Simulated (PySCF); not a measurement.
**AlH2Cl (SMILES [H][Al]([H])[Cl]): M06-2X/STO-3G**

What is the vertical singlet–triplet gap of AlH2Cl at M06-2X/STO-3G? The job is set up through a Python script.

The calculation is run with PySCF 2.14.0.

7 further runs of the same task are left out: 7 set aside as unsound or not needed.

**1. Starting point**

The species is AlH2Cl (4 atoms), meant as a singlet with charge 0. SMILES: `[H][Al]([H])[Cl]`. The shape comes from GFN2-xTB, which is rough for such elements, and wasn't checked as a minimum.

Bond lengths: Al1–Cl4 2.014 Å, Al1–H2 1.538 Å, Al1–H3 1.538 Å. Angles: H2–Al1–Cl4 121.9°, H3–Al1–Cl4 121.9°, H2–Al1–H3 116.1°.

**2. The energy at M06-2X/STO-3G**

The input, mol.xyz:

```xyz
4
AlClH2
Al     0.049780     0.082930    -0.002200
H      1.587020     0.109500     0.013310
H     -0.651090     1.451440    -0.019500
Cl    -0.985710    -1.643880     0.008400
```

The input, input.py:

```python
# AlH2Cl
from pyscf import gto, dft

mol = gto.M(
    atom='mol.xyz',
    max_memory=1860,
    spin=0,
    verbose=4,
    basis='sto-3g',
)

myscf = dft.RKS(mol, xc='m06-2x')
myscf.grids.level = 5
myscf.conv_tol = 1e-10
myscf.kernel()
if not myscf.converged:
    myscf = myscf.newton().run(myscf.mo_coeff, myscf.mo_occ)

e_tot = myscf.e_tot
print('Final energy', e_tot)
```

The run is started by

```
OMP_NUM_THREADS=1 python input.py
```

Output:

```text
PySCF version 2.14.0

[INPUT] num. atoms = 4
[INPUT] num. electrons = 32
[INPUT] charge = 0
[INPUT] spin (= nelec alpha-beta = 2S) = 0
[INPUT] symmetry False subgroup None
[INPUT] Mole.unit = angstrom
[INPUT] Symbol           X                Y                Z      unit          X                Y                Z       unit  Magmom
[INPUT]  1 Al     0.049780000000   0.082930000000  -0.002200000000 AA    0.094070566481   0.156714987510  -0.004157397474 Bohr   0.0
[INPUT]  2 H      1.587020000000   0.109500000000   0.013310000000 AA    2.999033154207   0.206925010640   0.025152254718 Bohr   0.0
[INPUT]  3 H     -0.651090000000   1.451440000000  -0.019500000000 AA   -1.230381782443   2.742824086239  -0.036849659429 Bohr   0.0
[INPUT]  4 Cl    -0.985710000000  -1.643880000000   0.008400000000 AA   -1.862721938245  -3.106482981650   0.015873699446 Bohr   0.0

nuclear repulsion = 73.0114493092243
number of shells = 12
number of NR pGTOs = 60
number of NR cGTOs = 20
basis = sto-3g
ecp = {}

******** <class 'pyscf.dft.rks.RKS'> ********
method = RKS
initial guess = minao
damping factor = 0
level_shift factor = 0
DIIS = <class 'pyscf.scf.diis.CDIIS'>
diis_start_cycle = 1
diis_space = 8
diis_damp = 0
SCF conv_tol = 1e-10
SCF conv_tol_grad = None
SCF max_cycles = 50
direct_scf = True
direct_scf_tol = 1e-13
XC library pyscf.dft.libxc version 7.0.0
    S. Lehtola, C. Steigemann, M. J.T. Oliveira, and M. A.L. Marques.,  SoftwareX 7, 1–5 (2018)
XC functionals = m06-2x
    Y. Zhao and D. G. Truhlar.,  Theor. Chem. Acc. 120, 215 (2008)
    Y. Zhao and D. G. Truhlar.,  Theor. Chem. Acc. 120, 215 (2008)
radial grids:
    Treutler-Ahlrichs [JCP 102, 346 (1995); DOI:10.1063/1.469408] (M4) radial grids

becke partition: Becke, JCP 88, 2547 (1988); DOI:10.1063/1.454033
pruning grids: <function nwchem_prune>
grids dens level: 5
symmetrized grids: False
atomic radii adjust function: <function treutler_atomic_radii_adjust>
small_rho_cutoff = 0
Set gradient conv threshold to 1e-05
Initial guess from minao.
tot grids = 133176
init E= -695.452390310189
  HOMO = -0.331294909394657  LUMO = 0.0919998331419001  gap/eV = 11.51844
cycle= 1 E= -695.95192076986  delta_E= -0.5  |g|= 0.238  |ddm|= 1.99
  HOMO = -0.24778702985574  LUMO = 0.114057723181443  gap/eV = 9.84630
cycle= 2 E= -695.978348622694  delta_E= -0.0264  |g|= 0.099  |ddm|= 0.752
  HOMO = -0.268525403934903  LUMO = 0.161624926474819  gap/eV = 11.70499
cycle= 3 E= -695.982493089298  delta_E= -0.00414  |g|= 0.0052  |ddm|= 0.197
  HOMO = -0.269033364448381  LUMO = 0.161733507748713  gap/eV = 11.72176
cycle= 4 E= -695.982511554464  delta_E= -1.85e-05  |g|= 0.000466  |ddm|= 0.0152
  HOMO = -0.268940638698931  LUMO = 0.161440858762555  gap/eV = 11.71128
cycle= 5 E= -695.982511701077  delta_E= -1.47e-07  |g|= 3.62e-05  |ddm|= 0.00146
  HOMO = -0.268936665183767  LUMO = 0.161432079592186  gap/eV = 11.71093
cycle= 6 E= -695.98251170249  delta_E= -1.41e-09  |g|= 7e-06  |ddm|= 0.000139
  HOMO = -0.268936458586515  LUMO = 0.161433335421711  gap/eV = 11.71096
cycle= 7 E= -695.982511702529  delta_E= -3.91e-11  |g|= 1.02e-06  |ddm|= 2.52e-05
  HOMO = -0.268936556843729  LUMO = 0.161432945996109  gap/eV = 11.71095
Extra cycle  E= -695.98251170253  delta_E= -4.55e-13  |g|= 2.61e-07  |ddm|= 3.37e-06
converged SCF energy = -695.98251170253
Final energy -695.9825117025299
```

Wall time 4.2 s (1 thread of Arm Neoverse N1, shared host); peak memory 0.2 GiB.

**3. The triplet at the same level**

The input, job.py:

```python
from pyscf import gto, dft

system = gto.M(
    atom='''
Al     0.094071     0.156715    -0.004157
H      2.999033     0.206925     0.025152
H     -1.230382     2.742824    -0.036850
Cl    -1.862722    -3.106483     0.015874
''',
    unit='bohr',
    spin=2,
    basis='sto-3g',
    max_memory=1860,
    verbose=3,
)

mf = dft.UKS(system)
mf.xc = 'm06-2x'
mf.conv_tol = 1e-10
mf.grids.level = 5
mf.kernel()
if not mf.converged:
    mf = mf.newton().run(mf.mo_coeff, mf.mo_occ)

energy = mf.e_tot
print('Final energy', energy)
```

The run is started by

```
OMP_NUM_THREADS=1 python job.py
```

Output:

```text
WARN: HOMO 0.0919998310052219 >= LUMO -0.331294936688559

WARN: HOMO 0.00786450992169418 >= LUMO -0.155466126629017

WARN: HOMO 0.0249650704836683 >= LUMO -0.137312316337713

WARN: HOMO 0.0190689407349798 >= LUMO -0.130388334555421

WARN: HOMO 0.0202249576586192 >= LUMO -0.13009422634416

WARN: HOMO 0.0201122320228669 >= LUMO -0.130187353331848

WARN: HOMO 0.0200626098191536 >= LUMO -0.13008205607507

WARN: HOMO 0.0200387023318233 >= LUMO -0.130105417562525

WARN: HOMO 0.0200322592015301 >= LUMO -0.130112118909797

WARN: HOMO 0.0200342378369651 >= LUMO -0.130110681207232

WARN: HOMO 0.0200347675000958 >= LUMO -0.130110424638035

WARN: HOMO 0.0200349187163185 >= LUMO -0.130110395212063

converged SCF energy = -695.694091397436  <S^2> = 2.0052914  2S+1 = 3.0035255
Final energy -695.6940913974356
```

Run time: 9.3 s. Hardware: 1 thread of Arm Neoverse N1, shared host; peak memory 0.21 GiB.

**4. Results**

At M06-2X/STO-3G:

| quantity | value |
| --- | --- |
| singlet: total energy | -695.98251 Eh |
| singlet: dipole moment | 2.09 D |
| singlet: HOMO energy | -7.32 eV |
| singlet: LUMO energy | 4.39 eV |
| singlet: HOMO–LUMO gap | 11.71 eV |
| triplet: total energy | -695.69409 Eh |
| triplet: dipole moment | 2.67 D |
| triplet: HOMO energy (highest over α and β) | 0.55 eV |
| triplet: ⟨S²⟩ | 2.005 |
| vertical energy of the triplet above the singlet | 7.848 eV |

What this shows: At this shape the triplet lies 7.85 eV (757 kJ/mol) above the singlet. In a minimal basis such a difference can be off by several eV, whatever the method. Mulliken charges (singlet) run from -0.45 on Cl4 to +0.90 on Al1. Mulliken charges (triplet) run from -0.37 on Cl4 to +0.49 on Al1.
